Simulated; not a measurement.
Task: Ag (fcc (Cu type), space group No. 225) is relaxed with plane-wave PAW LDA. What lattice parameters of the conventional cell result?

Result: a = 4.002 Å.

Measured, for comparison: a (Å) 4.062 [static lattice; 0 K; as given in Daniel Mejia-Rodriguez, S. B. Trickey, Physical review. B. (2018), arXiv:1807.09216] against 4.002. The calculation is for a static lattice.

Space group Fm-3m (fcc (Cu type)). The cell keeps a stress of up to 0.2 GPa. Symmetry was held in the LDA relaxation; phonons on a q-mesh show no instability. No spin polarisation was allowed.

Potentials: the earlier of the program's two PAW sets. The files were generated under PBE; for other functionals the program regenerates the frozen cores, and for LDA and PBEsol the local potential too.
